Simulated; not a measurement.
**CHSi (doublet): trial inputs and their diagnosis at distance Si1–C2 = 2.046 Å**

2 inputs are run for CHSi (doublet) as typed; the log has to tell whether the result can be used and what must change.

Program: an electronic-structure code, Gaussian basis. Level of theory: the settings change from run to run. These are calculated values, not measurements.

24 further runs of the same task are left out: 1 for a mislabelled method, 5 for a known fault of the program, 16 that didn't finish, 2 set aside as unsound or not needed.

**1. The geometry**

The geometry derives from a PBE0/def2-TZVP stationary point (not a proven minimum). One bond is set to the value named and the two fragments are kept rigid.

3 atoms, charge 0, spin multiplicity 2.

Atoms are counted from 1 here; the program's logs count them from 0.

Bond lengths: Si1–C2 2.046 Å, C2–H3 1.079 Å. Angles: Si1–C2–H3 180.0°.

As a file:

```
Si    0.0000    0.0000    1.7238
C     0.0000    0.0000   -0.3222
H     0.0000    0.0000   -1.4016
```

**2. Try 1**

Contents of in.yaml:

```yaml
crystal:
  periodic: [false, false, false]
  atoms:
    - {symbol: Si, position_ang: [0.000000, 0.000000, 1.723808]}
    - {symbol: C, position_ang: [0.000000, 0.000000, -0.322192]}
    - {symbol: H, position_ang: [0.000000, 0.000000, -1.401615]}
basis:
  gaussian: {orbitals: cc-pVTZ}
magnetization: {spin_polarized: false, initial_magnetization: 1}
correlation: {active_space: {ras: {orbitals: [4, 1, 67], electrons: 9, max_holes: 2, max_particles: 2}, fixed_orbitals: true}}
output: {forces: true}
```

Launch:

```
dft run in.yaml --threads 1 --pin off --events-out ev --progress --plain --max-ram 2393MiB
```

What it wrote:

```text
Functional definition: HF
  name "HF"
  cite "Fock, Z. Phys. 61, 126 (1930) doi:10.1007/BF01340294"
  parent pbe
  exchange = exact_x
  correlation = 0
461 factors; integrals over basis functions are off by at most 1.2e-3 eV
mean field evaluation 1: about -8901.4075 eV, gradient 2.3e1 eV
mean field evaluation 2: about -8901.4096 eV, gradient 2.3e1 eV
mean field evaluation 4: about -8903.5266 eV, gradient 2.8e0 eV
mean field evaluation 8: about -8903.6300 eV, gradient 8.2e-1 eV
mean field evaluation 16: about -8903.7270 eV, gradient 7.8e-2 eV
mean field evaluation 32: about -8899.7308 eV, gradient 1.3e-3 eV
mean field evaluation 64: about -8903.7272 eV, gradient 7.0e-5 eV
mean field evaluation 96: about -8899.1358 eV, gradient 1.0e1 eV
mean field evaluation 128: about -8902.8364 eV, gradient 2.3e0 eV
mean field evaluation 160: about -8903.4806 eV, gradient 5.6e-1 eV
mean field evaluation 192: about -8903.4258 eV, gradient 1.1e0 eV
mean field -8903.72719423 eV, -327.2059392247 hartree, gradient 6.6e-6 eV, S^2 0.750000; 10 other end points of the search recorded, 0 dependent functions left out
reference -8903.72719423 eV, -327.2059392247 hartree; 11, 10 occupied and 67, 68 virtual orbitals, 461 factors
Error: with vectors over 51493 determinants and the model space of their search the run needs 2.65 GiB of the host's memory, and 2.33 GiB are given
refused for memory
```

Wall time 3.5 s (1 thread of Intel Xeon Platinum 8488C, shared host).

What is wrong: The program refused it for memory. The method needs more than --max-ram allows. Cure: a smaller space or basis, or more memory.

**3. Try 2**

Contents of in.yaml:

```yaml
crystal:
  periodic: [false, false, false]
  atoms:
    - {symbol: Si, position_ang: [0.000000, 0.000000, 1.723808]}
    - {symbol: C, position_ang: [0.000000, 0.000000, -0.322192]}
    - {symbol: H, position_ang: [0.000000, 0.000000, -1.401615]}
basis:
  gaussian: {orbitals: 6-31G}
magnetization: {spin_polarized: false, initial_magnetization: 1}
correlation: {active_space: {ras: {orbitals: [10, 1, 13], electrons: 18, max_holes: 2, max_particles: 2}, fixed_orbitals: true}}
accuracy: high
```

The command is unchanged.

What it wrote:

```text
Functional definition: HF
  name "HF"
  cite "Fock, Z. Phys. 61, 126 (1930) doi:10.1007/BF01340294"
  parent pbe
  exchange = exact_x
  correlation = 0
513 factors; integrals over basis functions are off by at most 2.8e-9 eV
mean field evaluation 1: about -8900.7539 eV, gradient 1.6e1 eV
mean field evaluation 2: about -8900.7551 eV, gradient 1.6e1 eV
mean field evaluation 4: about -8901.7981 eV, gradient 2.4e0 eV
mean field evaluation 8: about -8901.6843 eV, gradient 3.3e0 eV
mean field evaluation 16: about -8902.0175 eV, gradient 5.6e-5 eV
mean field evaluation 32: about -8898.1502 eV, gradient 7.1e-5 eV
mean field evaluation 64: about -8897.9553 eV, gradient 2.1e0 eV
mean field evaluation 96: about -8898.3871 eV, gradient 1.8e0 eV
mean field evaluation 128: about -8901.7467 eV, gradient 8.5e-2 eV
mean field evaluation 160: about -8901.7460 eV, gradient 1.2e-1 eV
mean field evaluation 192: about -8901.7488 eV, gradient 1.4e-2 eV
mean field evaluation 224: about -8901.7488 eV, gradient 1.0e-2 eV
mean field evaluation 256: about -8901.7488 eV, gradient 1.1e-2 eV
mean field -8902.01752087 eV, -327.1431098877 hartree, gradient 2.2e-8 eV, S^2 0.750000; 8 other end points of the search recorded, 0 dependent functions left out
reference -8902.01752087 eV, -327.1431098877 hartree; 11, 10 occupied and 13, 14 virtual orbitals, 513 factors
Error: 18 electrons in 24 orbitals form no window around the highest filled level of the reference
```

It took 0.99 s on 1 thread of Intel Xeon Platinum 8488C, shared host.

Diagnosis: The run stopped with an error. The electron count of the restricted space is wrong. Cure: count the correlated electrons again.

**4. How the runs ended**

```
try         level                ended                                                cause    time
  1  CISD/cc-pVTZ        out of memory          the method needs more than --max-ram allows   3.5 s
  2    CISD/6-31G  stopped by an error  the electron count of the restricted space is wrong  0.99 s
```

1 out of memory, 1 stopped by an error.
